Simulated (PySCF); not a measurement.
# C2H4O (oxirane) at 6 levels

Aim: a comparison of 6 runs (HF/STO-3G, PBE/def2-SVPD, TPSS/def2-SVPD, r2SCAN/def2-SVPD, revPBE/def2-SVPD, wB97X/def2-SVPD) of C2H4O (oxirane). 

The results are computed with PySCF 2.14.0.

1 further run of the same task is left out (set aside as unsound or not needed).

**Experimental background.**

Oxirane is a three-membered ring of two CH$_2$ groups bridged by oxygen, with $C_{2v}$ symmetry; its $b$ axis is the twofold axis through the oxygen atom, its $a$ axis runs along the C–C direction, and its $c$ axis is normal to the ring [3]. The ground-state rotational constants of the main isotopologue, from millimetre and submillimetre spectra of the room-temperature gas, are $A = 25483.86273(9)$, $B = 22120.87303(7)$ and $C = 14097.82581(8)$ MHz in the A reduction, representation I$^r$ [1]. Figures in parentheses are one standard deviation in the last digits, here and below.

The same reduction and representation serve for two rarer species observed in natural abundance. With one $^{13}$C the constants are $A = 25291.99778(17)$, $B = 21597.97459(13)$ and $C = 13825.77925(14)$ MHz; with $^{18}$O they are $A = 23992.43450(20)$, $B = 22121.17197(14)$ and $C = 13628.24006(9)$ MHz [1]. Because oxygen lies on the $b$ axis, its substitution lowers $A$ and $C$ but leaves $B$ within 0.3 MHz of the main species.

Deuterated samples were synthesized, and their constants are given in the S reduction, representation III$^l$. For c-C$_2$H$_3$DO they are $A = 24252.67022(4)$, $B = 19905.49384(4)$ and $C = 13327.59208(5)$ MHz [2]. For c-CD$_2$CH$_2$O, with both deuterium atoms on one carbon, they are $A = 23062.78667(4)$, $B = 18013.45132(3)$ and $C = 12727.73591(3)$ MHz [3]. For the main species, changing the reduction or representation moves the constants by up to a few hundredths of a megahertz [1], far more than the fit uncertainties, so the convention has to be matched before the last digits are compared.

All these constants include zero-point vibration, which typically places them below the values for the static equilibrium structure by something of the order of 1%.

The dipole moment of the main isotopologue lies along $b$ and is 1.90 D [1][2][3]. All three papers take it from one earlier measurement, raised by 0.02 D to follow a newer reference value for the dipole of OCS.

Sources

[1] "Rotational spectroscopy of isotopic oxirane, $c$-C$_2$H$_4$O" (2022, arXiv:2201.09266)
[2] "Rotational spectroscopy of mono-deuterated oxirane ($c$-C$_2$H$_3$DO) and its detection towards IRAS 16293$-$2422 B" (2022, arXiv:2209.01414)
[3] "Rotational spectroscopy of oxirane-\textit{2,2}-$d_2$, $c$-CD$_2$CH$_2$O, and its tentative detection toward IRAS 16293$-$2422~B" (2023, arXiv:2304.12045)

The runs below aren't set against these values.

## 1. The molecule

The species is C2H4O (7 atoms), meant as a singlet with charge 0. SMILES: `C1CO1`. Geometry: relaxed at PBE0-D4/def2-TZVP.

Bond lengths: C1–C2 1.458 Å, C1–O3 1.416 Å, C2–O3 1.416 Å, C1–H4 1.087 Å, C1–H5 1.087 Å, C2–H6 1.087 Å, C2–H7 1.087 Å. Some angles: C1–C2–O3 59.0°, C2–C1–O3 59.0°, C1–O3–C2 62.0°, C1–C2–H6 119.5°, C1–C2–H7 119.5°, O3–C2–H6 115.3°, O3–C2–H7 115.3°, C2–C1–H4 119.5°, C2–C1–H5 119.5°, O3–C1–H4 115.3°.

## 2. The energy at HF/STO-3G (run 1)

Input file job.py:

```python
from pyscf import gto, scf

system = gto.M(
    atom=[
    ('C', (-0.604500, -0.272900, -0.303700)),
    ('C', (0.650000, 0.164200, 0.297000)),
    ('O', (-0.339900, 1.100600, -0.086300)),
    ('H', (-0.619200, -0.584700, -1.344900)),
    ('H', (-1.378400, -0.703100, 0.326900)),
    ('H', (0.797000, 0.054800, 1.368500)),
    ('H', (1.556200, 0.173200, -0.303300)),
],
    charge=0,
    basis='sto-3g',
    max_memory=1860,
    verbose=3,
)

mf = scf.RHF(system)
mf.conv_tol = 1e-10
mf.kernel()
if not mf.converged:
    mf = mf.newton().run(mf.mo_coeff, mf.mo_occ)

energy = mf.e_tot
print(f'total energy: {energy:.8f} hartree')
```

Started as:

```bash
$ OMP_NUM_THREADS=1 python job.py
```

The program printed:

```text
converged SCF energy = -150.927059503256
total energy: -150.92705950 hartree
```

It took 2.7 s on 1 thread of Intel Xeon at 2.50GHz (Skylake/Cascade Lake), shared host; peak memory 0.1 GiB.

## 3. A single-point energy at PBE/def2-SVPD (run 2)

Input file input.py:

```python
from pyscf import gto, dft

mol = gto.Mole()
mol.atom = '''
C       -0.604500      -0.272900      -0.303700
C        0.650000       0.164200       0.297000
O       -0.339900       1.100600      -0.086300
H       -0.619200      -0.584700      -1.344900
H       -1.378400      -0.703100       0.326900
H        0.797000       0.054800       1.368500
H        1.556200       0.173200      -0.303300
'''
mol.max_memory = 1860
mol.spin = 0
mol.basis = 'def2-svpd'
mol.verbose = 3
mol.build()

mf = dft.RKS(mol, xc='pbe')
mf.conv_tol = 1e-10
mf.grids.level = 5
mf.kernel()
if not mf.converged:
    mf = mf.newton().run(mf.mo_coeff, mf.mo_occ)

energy = mf.e_tot
print('Final energy', energy)
```

Started as:

```bash
$ OMP_NUM_THREADS=1 python input.py
```

The program printed:

```text
converged SCF energy = -153.501115800893
Final energy -153.50111580089288
```

Run time: 56 s. Hardware: 1 thread of Intel Xeon at 2.50GHz (Skylake/Cascade Lake), shared host; peak memory 0.46 GiB.

## 4. A single-point energy at TPSS/def2-SVPD (run 3)

Input file run.py:

```python
from pyscf import gto, dft

mol = gto.M(
    atom='''
C   -0.604500  -0.272900  -0.303700
C    0.650000   0.164200   0.297000
O   -0.339900   1.100600  -0.086300
H   -0.619200  -0.584700  -1.344900
H   -1.378400  -0.703100   0.326900
H    0.797000   0.054800   1.368500
H    1.556200   0.173200  -0.303300
''',
    verbose=3,
    charge=0,
    basis='def2-svpd',
    max_memory=1860,
    spin=0,
)

mf = dft.RKS(mol)
mf.xc = 'tpss'
mf.conv_tol = 1e-10
mf.grids.level = 5
mf.kernel()
if not mf.converged:
    mf = mf.newton().run(mf.mo_coeff, mf.mo_occ)

energy = mf.e_tot
print('Final energy', energy)
```

Started as:

```bash
$ OMP_NUM_THREADS=1 python run.py
```

The program printed:

```text
converged SCF energy = -153.714510571362
Final energy -153.71451057136238
```

Wall time 92 s (1 thread of Intel Xeon at 2.50GHz (Skylake/Cascade Lake), shared host); peak memory 0.51 GiB.

Runs 4 to 5 aren't shown in full; the table further down has their settings and results.

## 5. A single-point energy at wB97X/def2-SVPD (run 6)

Input file input.xyz:

```xyz
7

C     -0.604500    -0.272900    -0.303700
C      0.650000     0.164200     0.297000
O     -0.339900     1.100600    -0.086300
H     -0.619200    -0.584700    -1.344900
H     -1.378400    -0.703100     0.326900
H      0.797000     0.054800     1.368500
H      1.556200     0.173200    -0.303300
```

Input file job.py:

```python
from pyscf import gto, dft

molecule = gto.M(
    atom='input.xyz',
    max_memory=1860,
    verbose=4,
    spin=0,
    basis='def2-svpd',
)

mf = dft.RKS(molecule, xc='wb97x')
mf.conv_tol = 1e-10
mf.grids.level = 5
mf.kernel()
if not mf.converged:
    mf = mf.newton().run(mf.mo_coeff, mf.mo_occ)

e_tot = mf.e_tot
print(f'total energy: {e_tot:.8f} hartree')
```

Started as:

```bash
$ OMP_NUM_THREADS=1 python job.py
```

The program printed:

```text
PySCF version 2.14.0

[... 74 lines left out ...]
converged SCF energy = -153.644218221409
total energy: -153.64421822 hartree
```

It took 68 s on 1 thread of Intel Xeon at 2.50GHz (Skylake/Cascade Lake), shared host; peak memory 0.46 GiB.

## 6. The series

| run | level | integration grid | energy (Eh) | dipole moment (D) | HOMO energy (eV) | LUMO energy (eV) | wall time |
| --- | --- | --- | --- | --- | --- | --- | --- |
| 1 | HF/STO-3G | – | -150.927060 | 1.44 | -9.94 | 12.58 | 2.7 s |
| 2 | PBE/def2-SVPD | 5 | -153.501116 | 1.78 | -6.31 | 0.31 | 56 s |
| 3 | TPSS/def2-SVPD | 5 | -153.714511 | 1.83 | -6.43 | 0.50 | 92 s |
| 4 | r2SCAN/def2-SVPD | 5 | -153.593294 | 1.85 | -6.66 | 1.23 | 81 s |
| 5 | revPBE/def2-SVPD | 5 | -153.643315 | 1.77 | -6.27 | 0.28 | 51 s |
| 6 | wB97X/def2-SVPD | 5 | -153.644218 | 1.98 | -10.50 | 2.83 | 68 s |

## 7. Outcome

```
            quantity          value
 run 6: total energy  -153.64422 Eh
run 6: dipole moment         1.98 D
  run 6: HOMO energy      -10.50 eV
  run 6: LUMO energy        2.83 eV
run 6: HOMO–LUMO gap       13.33 eV
```

What this shows: The dipole moment (its size) runs from 1.44 D (HF/STO-3G) to 1.98 D (wB97X/def2-SVPD). The two ends differ in method and basis. The HOMO–LUMO gap runs from 6.55 eV (revPBE/def2-SVPD) to 22.52 eV (HF/STO-3G). Totals of different functionals can't be ranked against each other. In run 1 the basis is minimal, so the values are rough. All runs together took 5.9 min, the longest 92 s.
